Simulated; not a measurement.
# Si2Cl (doublet): one geometry, many settings

What do other methods and options give for Si2Cl (doublet) at this geometry, and how long do they take?

Method: the settings change from run to run; program: unnamed code, Gaussian basis.

19 further runs of the same task are left out: 8 that didn't finish, 11 set aside as unsound or not needed.

## (1) What is computed

The geometry is a PBE0/def2-TZVP stationary point (not a proven minimum) of the parent state, kept for this charge and spin.

3 atoms, charge 0, spin multiplicity 2.

Atoms are counted from 1 here; the program's logs count them from 0.

Bond lengths: Cl1–Si2 2.077 Å, Si2–Si3 2.325 Å. Angles: Cl1–Si2–Si3 112.0°.

As a file:

```
Cl    0.0000   -0.3697    1.6350
Si    0.0000    0.8499   -0.0466
Si    0.0000   -0.3832   -2.0174
```

## (2) CCSD on ROHF/STO-3G

in.yaml reads:

```yaml
crystal:
  periodic: [false, false, false]
  atoms:
    - {symbol: Cl, position_ang: [0.000000, -0.369686, 1.635032]}
    - {symbol: Si, position_ang: [0.000000, 0.849888, -0.046560]}
    - {symbol: Si, position_ang: [0.000000, -0.383225, -2.017380]}
basis:
  gaussian: {orbitals: STO-3G}
magnetization: {spin_polarized: false, initial_magnetization: 1}
correlation: {method: ccsd, electrons: outside_noble_gas}
output: {forces: true}
```

Started as:

```console
dft run in.yaml --threads 1 --pin off --events-out ev --progress --plain --max-ram 2393MiB
```

Output (excerpt; [...] marks lines left out):

```text
Functional definition: HF
  name "HF"
  cite "Fock, Z. Phys. 61, 126 (1930) doi:10.1007/BF01340294"
  parent pbe
[...]
284 factors; integrals over basis functions are off by at most 1.0e-5 eV
[...]
mean field -27910.44575828 eV, -1025.6899632370 hartree, gradient 4.8e-6 eV, S^2 0.750000; 13 other end points of the search recorded, 0 dependent functions left out
[...]
determinant -27910.44575828 eV, -1025.6899632370 hartree, with singles and doubles -27912.51381782 eV, -1025.7659630234 hartree
determinant -27909.97825926 eV, -1025.6727829651 hartree, with singles and doubles -27911.80699703 eV, -1025.7399878385 hartree
determinant -27909.09099016 eV, -1025.6401764269 hartree, with singles and doubles -27912.38399999 eV, -1025.7611923064 hartree
determinant -27907.27588350 eV, -1025.5734724877 hartree, with singles and doubles -27910.81723476 eV, -1025.7036147462 hartree
determinant -27910.44575828 eV, -1025.6899632370 hartree, with singles and doubles -27912.54012148 eV, -1025.7669296651 hartree
determinant -27909.09099016 eV, -1025.6401764269 hartree, with singles and doubles -27912.38784028 eV, -1025.7613334345 hartree
unrestricted determinant -27910.62484878 eV, -1025.6965446918 hartree, S^2 1.4456
15 core orbitals not correlated: weight in the atoms' cores, before any rotation towards them, 1.000 or more for the frozen orbitals, at most 0.000 for the correlated occupied ones
reference -27910.44575828 eV, -1025.6899632370 hartree; 8, 7 occupied and 4, 5 virtual orbitals, 284 factors
second order -1.33326418 eV of doubles, -0.00679114 eV of singles
cycle   1  -2.09436576 eV  change   -2.6e-6 eV  update   5.8e-6
[...]
cycle   3  -2.09434829 eV  change   -7.8e-9 eV  update   2.2e-7
WARN: the results are in doubt because among natural orbitals full CI differs from the method by -0.093 eV
[...]
Total energy: -27912.54010657 eV, -1025.7669291171 hartree
Atom 0 at     0.000000    -0.369686     1.635032 Å, force     0.000000    -1.178193     0.980845 eV/Å
Atom 1 at     0.000000     0.849888    -0.046560 Å, force    -0.000000     0.890791    -2.076808 eV/Å
Atom 2 at     0.000000    -0.383225    -2.017380 Å, force     0.000000     0.287402     1.095963 eV/Å
Dipole moment:     0.000000     0.089872    -0.721073 e Å
In doubt: among natural orbitals full CI differs from the method by -0.093 eV
```

Wall time 2.5 s (1 thread of Intel Xeon 6975P-C, shared host).

From the report: correlation -2.0943 eV; T1 0.051; largest double amplitude 0.13. The program marks this result as in doubt; its last lines say why.

## (3) CASSCF(11,7)/cc-pVDZ

Changes to in.yaml since step 2:

```diff
@@ -7,5 +7,4 @@
 basis:
-  gaussian: {orbitals: STO-3G}
+  gaussian: {orbitals: cc-pVDZ}
 magnetization: {spin_polarized: false, initial_magnetization: 1}
-correlation: {method: ccsd, electrons: outside_noble_gas}
-output: {forces: true}
+correlation: {active_space: {window: {electrons: 11, orbitals: 7}}}
```

Launched as before.

Output (excerpt; [...] marks lines left out):

```text
Functional definition: HF
  name "HF"
  cite "Fock, Z. Phys. 61, 126 (1930) doi:10.1007/BF01340294"
  parent pbe
[...]
564 factors; integrals over basis functions are off by at most 9.4e-4 eV
[...]
mean field -28226.39278802 eV, -1037.3008024235 hartree, gradient 2.8e-6 eV, S^2 0.750000; 13 other end points of the search recorded, 0 dependent functions left out
reference -28226.39278802 eV, -1037.3008024235 hartree; 23, 22 occupied and 31, 32 virtual orbitals, 564 factors
state -28226.86844890 eV, -1037.3182826384 hartree
the orbitals are reached from a further start. From the first start the search ends at -28226.80819541 eV, -1037.3160683636 hartree
Total energy: -28226.86844890 eV, -1037.3182826384 hartree
```

Run time: 6.5 s. Hardware: 1 thread of Intel Xeon 6975P-C, shared host.

From the report: 147 determinants; active occupations 2.00, 2.00, 2.00, 2.00, 1.93, 1.00, 0.07.

## (4) MRCISD+Q(13,7)/6-31G

Changes to in.yaml since step 3:

```diff
@@ -7,4 +7,5 @@
 basis:
-  gaussian: {orbitals: cc-pVDZ}
+  gaussian: {orbitals: 6-31G}
 magnetization: {spin_polarized: false, initial_magnetization: 1}
-correlation: {active_space: {window: {electrons: 11, orbitals: 7}}}
+correlation: {method: fic_mrcisd_q, electrons: outside_noble_gas, active_space: {window: {electrons: 13, orbitals: 7}}}
+accuracy: high
```

Launched as before.

Output (excerpt; [...] marks lines left out):

```text
Functional definition: HF
  name "HF"
  cite "Fock, Z. Phys. 61, 126 (1930) doi:10.1007/BF01340294"
  parent pbe
[...]
807 factors; integrals over basis functions are off by at most 3.4e-9 eV
[...]
mean field -28222.99122713 eV, -1037.1757973667 hartree, gradient 2.4e-8 eV, S^2 0.750000; 14 other end points of the search recorded, 0 dependent functions left out
reference -28222.99122713 eV, -1037.1757973667 hartree; 23, 22 occupied and 16, 17 virtual orbitals, 807 factors
state -28222.99122713 eV, -1037.1757973667 hartree
contracted CI cycle   1: correlation 0.00000000 eV, 0.0000000000 hartree, residual 1.19e1 eV
contracted CI cycle   2: correlation -3.21753696 eV, -0.1182423022 hartree, residual 2.44e0 eV
contracted CI cycle   3: correlation -3.42367242 eV, -0.1258176409 hartree, residual 8.62e-1 eV
contracted CI cycle   4: correlation -3.45332678 eV, -0.1269074186 hartree, residual 3.87e-1 eV
[...]
contracted CI cycle  13: correlation -3.46377800 eV, -0.1272914935 hartree, residual 4.16e-4 eV
contracted CI cycle  14: correlation -3.46377800 eV, -0.1272914937 hartree, residual 1.89e-4 eV
contracted CI cycle  15: correlation -3.46377800 eV, -0.1272914938 hartree, residual 7.90e-5 eV
contracted CI cycle  16: correlation -3.46377800 eV, -0.1272914938 hartree, residual 2.84e-5 eV
contracted CI cycle  17: correlation -3.46377800 eV, -0.1272914938 hartree, residual 9.85e-6 eV
contracted CI cycle  18: correlation -3.46377800 eV, -0.1272914938 hartree, residual 3.89e-6 eV
contracted CI cycle  19: correlation -3.46377800 eV, -0.1272914938 hartree, residual 1.76e-6 eV
contracted CI cycle  20: correlation -3.46377800 eV, -0.1272914938 hartree, residual 8.57e-7 eV
state -28222.99122713 eV, -1037.1757973667 hartree; corrected -28226.90380812 eV, -1037.3195820659 hartree
WARN: 6 active orbitals are nearly empty or full. The corrections depend on them more than the energy does, and are more stable in an active space without them
Total energy: -28226.90380812 eV, -1037.3195820659 hartree
```

Run time: 6 s. Hardware: 1 thread of Intel Xeon 6975P-C, shared host.

From the report: 2 determinants; active occupations 2.00, 2.00, 2.00, 2.00, 2.00, 2.00, 1.00. The report marks this result as in doubt.

## (5) CASSCF(3,3)/cc-pVDZ

in.yaml reads:

```yaml
crystal:
  periodic: [false, false, false]
  atoms:
    - {symbol: Cl, position_ang: [0.000000, -0.369686, 1.635032]}
    - {symbol: Si, position_ang: [0.000000, 0.849888, -0.046560]}
    - {symbol: Si, position_ang: [0.000000, -0.383225, -2.017380]}
basis:
  gaussian: {orbitals: cc-pVDZ}
magnetization: {spin_polarized: false, initial_magnetization: 1}
correlation: {active_space: {window: {electrons: 3, orbitals: 3}}}
```

Same command.

Output (excerpt; [...] marks lines left out):

```text
Functional definition: HF
  name "HF"
  cite "Fock, Z. Phys. 61, 126 (1930) doi:10.1007/BF01340294"
  parent pbe
[...]
564 factors; integrals over basis functions are off by at most 9.4e-4 eV
[...]
mean field -28226.39278802 eV, -1037.3008024235 hartree, gradient 2.8e-6 eV, S^2 0.750000; 13 other end points of the search recorded, 0 dependent functions left out
reference -28226.39278802 eV, -1037.3008024235 hartree; 23, 22 occupied and 31, 32 virtual orbitals, 564 factors
state -28226.85867490 eV, -1037.3179234507 hartree
[...]
Total energy: -28226.85867490 eV, -1037.3179234507 hartree
```

It took 4.2 s on 1 thread of Intel Xeon 6975P-C, shared host.

From the report: 9 determinants; active occupations 1.94, 1.00, 0.06.

## (6) CASSCF(7,6)/6-31G

Changes to in.yaml since step 5:

```diff
@@ -7,4 +7,4 @@
 basis:
-  gaussian: {orbitals: cc-pVDZ}
+  gaussian: {orbitals: 6-31G}
 magnetization: {spin_polarized: false, initial_magnetization: 1}
-correlation: {active_space: {window: {electrons: 3, orbitals: 3}}}
+correlation: {active_space: {window: {electrons: 7, orbitals: 6}}}
```

The command is unchanged.

Output (excerpt; [...] marks lines left out):

```text
Functional definition: HF
  name "HF"
  cite "Fock, Z. Phys. 61, 126 (1930) doi:10.1007/BF01340294"
  parent pbe
[...]
420 factors; integrals over basis functions are off by at most 1.2e-4 eV
[...]
mean field -28222.99098452 eV, -1037.1757884509 hartree, gradient 2.9e-6 eV, S^2 0.750000; 14 other end points of the search recorded, 0 dependent functions left out
reference -28222.99098452 eV, -1037.1757884509 hartree; 23, 22 occupied and 16, 17 virtual orbitals, 420 factors
state -28224.21112071 eV, -1037.2206276289 hartree
Total energy: -28224.21112071 eV, -1037.2206276289 hartree
```

Wall time 3.5 s (1 thread of Intel Xeon 6975P-C, shared host).

From the report: 300 determinants; active occupations 1.99, 1.95, 1.85, 1.01, 0.16, 0.04.

## (7) CCSD(T) on ROHF/def2-mTZVP

Changes to in.yaml since step 6:

```diff
@@ -7,4 +7,6 @@
 basis:
-  gaussian: {orbitals: 6-31G}
+  gaussian: {orbitals: def2-mTZVP}
 magnetization: {spin_polarized: false, initial_magnetization: 1}
-correlation: {active_space: {window: {electrons: 7, orbitals: 6}}}
+correlation: {method: ccsd_t, electrons: outside_noble_gas, diis_vectors: 1}
+scf: {lower_state_search: off}
+output: {forces: true}
```

Launched as before.

Output (excerpt; [...] marks lines left out):

```text
Functional definition: HF
  name "HF"
  cite "Fock, Z. Phys. 61, 126 (1930) doi:10.1007/BF01340294"
  parent pbe
[...]
547 factors; integrals over basis functions are off by at most 1.3e-3 eV
[...]
mean field -28226.36821810 eV, -1037.2998994957 hartree, gradient 3.1e-6 eV, S^2 0.750000; 1 other end points of the search recorded, 0 dependent functions left out
15 core orbitals not correlated: weight in the atoms' cores, before any rotation towards them, 1.000 or more for the frozen orbitals, at most 0.000 for the correlated occupied ones
reference -28226.36821810 eV, -1037.2998994957 hartree; 8, 7 occupied and 43, 44 virtual orbitals, 547 factors
second order -7.19932963 eV of doubles, -0.03428948 eV of singles
cycle   1  -7.91596266 eV  change   -6.8e-1 eV  update   9.7e-2
[...]
cycle  38  -8.33616269 eV  change   -2.3e-9 eV  update   2.5e-7
perturbative correction -0.31424123 eV, -0.0115481521 hartree
[...]
Total energy: -28235.01862202 eV, -1037.6177959763 hartree
Atom 0 at     0.000000    -0.369686     1.635032 Å, force     0.000000    -0.168287     0.434267 eV/Å
Atom 1 at     0.000000     0.849888    -0.046560 Å, force    -0.000000    -0.054388    -0.590149 eV/Å
Atom 2 at     0.000000    -0.383225    -2.017380 Å, force     0.000000     0.222674     0.155882 eV/Å
Dipole moment:    -0.000000    -0.065519    -0.205251 e Å
Checks for a lower state left out: starts, cluster_reference, orbital_swaps, neighbouring_geometries, increment
```

Wall time 26 s (1 thread of Intel Xeon 6975P-C, shared host); peak memory 0.32 GiB.

From the report: correlation -8.6504 eV; T1 0.046; largest double amplitude 0.09.

## (8) HF/6-31G

in.yaml reads:

```yaml
crystal:
  periodic: [false, false, false]
  atoms:
    - {symbol: Cl, position_ang: [0.000000, -0.369686, 1.635032]}
    - {symbol: Si, position_ang: [0.000000, 0.849888, -0.046560]}
    - {symbol: Si, position_ang: [0.000000, -0.383225, -2.017380]}
basis:
  gaussian: {orbitals: 6-31G}
magnetization: {spin_polarized: true, initial_magnetization: 1}
hamiltonian: {xc: hf}
accuracy: high
scf: {lower_state_search: off}
output: {forces: true, orbitals: {seedname: orbitals}}
```

Same command.

Output (excerpt; [...] marks lines left out):

```text
Functional definition: HF
  name "HF"
  cite "Fock, Z. Phys. 61, 126 (1930) doi:10.1007/BF01340294"
  parent pbe
[...]
807 factors; integrals over basis functions are off by at most 3.4e-9 eV
[...]
mean field -28223.20011779 eV, -1037.1834739565 hartree, gradient 3.0e-8 eV, S^2 1.529346; 0 other end points of the search recorded, 0 dependent functions left out
[...]
reference -28223.20011779 eV, -1037.1834739565 hartree; 23, 22 occupied and 16, 17 virtual orbitals, 807 factors
Total energy: -28223.20011779 eV, -1037.1834739565 hartree
Atom 0 at     0.000000    -0.369686     1.635032 Å, force    -0.000000    -1.331772     2.156383 eV/Å
Atom 1 at     0.000000     0.849888    -0.046560 Å, force    -0.000000     1.410020    -1.714749 eV/Å
Atom 2 at     0.000000    -0.383225    -2.017380 Å, force     0.000000    -0.078248    -0.441634 eV/Å
Dipole moment:    -0.000000     0.209542    -0.572574 e Å
Checks for a lower state left out: stability, starts, cluster_reference, orbital_swaps, neighbouring_geometries, increment
```

Wall time 0.96 s (1 thread of Intel Xeon 6975P-C, shared host).

From the report: ⟨S²⟩ of the determinant 1.529 (pure doublet: 0.75). The determinant is far from a pure spin state, so its energy mixes those of several spin states (harmless only where they are near-degenerate, as at dissociation).

## (9) CISD/6-31G*

in.yaml reads:

```yaml
crystal:
  periodic: [false, false, false]
  atoms:
    - {symbol: Cl, position_ang: [0.000000, -0.369686, 1.635032]}
    - {symbol: Si, position_ang: [0.000000, 0.849888, -0.046560]}
    - {symbol: Si, position_ang: [0.000000, -0.383225, -2.017380]}
basis:
  gaussian: {orbitals: "6-31G*"}
magnetization: {spin_polarized: false, initial_magnetization: 1}
correlation: {active_space: {ras: {orbitals: [7, 1, 34], electrons: 15, max_holes: 2, max_particles: 2}, fixed_orbitals: true}}
```

Launched as before.

Output (excerpt; [...] marks lines left out):

```text
Functional definition: HF
  name "HF"
  cite "Fock, Z. Phys. 61, 126 (1930) doi:10.1007/BF01340294"
  parent pbe
[...]
494 factors; integrals over basis functions are off by at most 7.7e-4 eV
[...]
mean field -28224.79407677 eV, -1037.2420508686 hartree, gradient 4.6e-6 eV, S^2 0.750000; 12 other end points of the search recorded, 0 dependent functions left out
reference -28224.79407677 eV, -1037.2420508686 hartree; 23, 22 occupied and 34, 35 virtual orbitals, 494 factors
state -28231.94956506 eV, -1037.5050102134 hartree
Total energy: -28231.94956506 eV, -1037.5050102134 hartree
```

Wall time 8 s (1 thread of Intel Xeon 6975P-C, shared host).

From the report: 77,802 determinants.

## (10) BCCD(T)/6-31G*

Changes to in.yaml since step 9:

```diff
@@ -9,2 +9,4 @@
 magnetization: {spin_polarized: false, initial_magnetization: 1}
-correlation: {active_space: {ras: {orbitals: [7, 1, 34], electrons: 15, max_holes: 2, max_particles: 2}, fixed_orbitals: true}}
+hamiltonian: {xc: {name: PBE}}
+correlation: {method: bccd_t, electrons: outside_noble_gas}
+output: {forces: true}
```

The command is unchanged.

Output (excerpt; [...] marks lines left out):

```text
Functional definition: PBE
  name "PBE"
  cite "Perdew, Burke & Ernzerhof, Phys. Rev. Lett. 77, 3865 (1996) doi:10.1103/PhysRevLett.77.3865"
  parent pbe
[...]
494 factors; integrals over basis functions are off by at most 7.7e-4 eV
[...]
mean field -28261.11929111 eV, -1038.5769778737 hartree, gradient 1.7e-6 eV, S^2 0.750000; 11 other end points of the search recorded, 0 dependent functions left out
[...]
unrestricted determinant -28224.97149052 eV, -1037.2485707036 hartree, S^2 1.6879
15 core orbitals not correlated: weight in the atoms' cores, before any rotation towards them, 1.000 or more for the frozen orbitals, at most 0.000 for the correlated occupied ones
reference -28223.84432767 eV, -1037.2071482332 hartree; 8, 7 occupied and 34, 35 virtual orbitals, 494 factors
second order -7.70434389 eV of doubles, -0.44450131 eV of singles
cycle   1  -8.40437575 eV  change   -2.7e-1 eV  update   1.1e-1
[...]
cycle  10  -8.80090444 eV  change    3.2e-9 eV  update   1.6e-8
perturbative correction -0.33395309 eV, -0.0122725497 hartree
[...]
Total energy: -28232.97918521 eV, -1037.5428480557 hartree
Atom 0 at     0.000000    -0.369686     1.635032 Å, force    -0.000000    -0.103376     0.313885 eV/Å
Atom 1 at     0.000000     0.849888    -0.046560 Å, force     0.000000    -0.073989    -0.427891 eV/Å
Atom 2 at     0.000000    -0.383225    -2.017380 Å, force    -0.000000     0.177364     0.114006 eV/Å
Dipole moment:     0.000000    -0.066504    -0.189004 e Å
```

Wall time 22 s (1 thread of Intel Xeon 6975P-C, shared host); peak memory 0.3 GiB.

From the report: correlation -9.1349 eV; largest double amplitude 0.07.

## (11) The runs in one table

 † marks a result that the program doubts.

| level | correlated | functions | energy (eV) | time |
| --- | --- | --- | --- | --- |
| CCSD on ROHF/STO-3G † | outside noble gas | 27 | -27912.5401 | 2.5 s |
| CASSCF(11,7)/cc-pVDZ |  | 54 | -28226.8684 | 6.5 s |
| MRCISD+Q(13,7)/6-31G † | outside noble gas | 39 | -28226.9038 | 6 s |
| CASSCF(3,3)/cc-pVDZ |  | 54 | -28226.8587 | 4.2 s |
| CASSCF(7,6)/6-31G |  | 39 | -28224.2111 | 3.5 s |
| CCSD(T) on ROHF/def2-mTZVP | outside noble gas | 66 | -28235.0186 | 26 s |
| HF/6-31G |  | 39 | -28223.2001 | 0.96 s |
| CISD/6-31G* | valence | 57 | -28231.9496 | 8 s |
| BCCD(T)/6-31G* (on PBE orbitals) | outside noble gas | 57 | -28232.9792 | 22 s |

## (12) Summary of results

```
quantity                             value
    runs                                 9
quickest                  HF/6-31G, 0.96 s
 slowest  CCSD(T) on ROHF/def2-mTZVP, 26 s
```

Total energies in different bases, with other cores or another treatment of relativity can't be set against each other. CCSD(T) on ROHF/def2-mTZVP took 27 times as long as HF/6-31G; the jobs differ in more than the method.
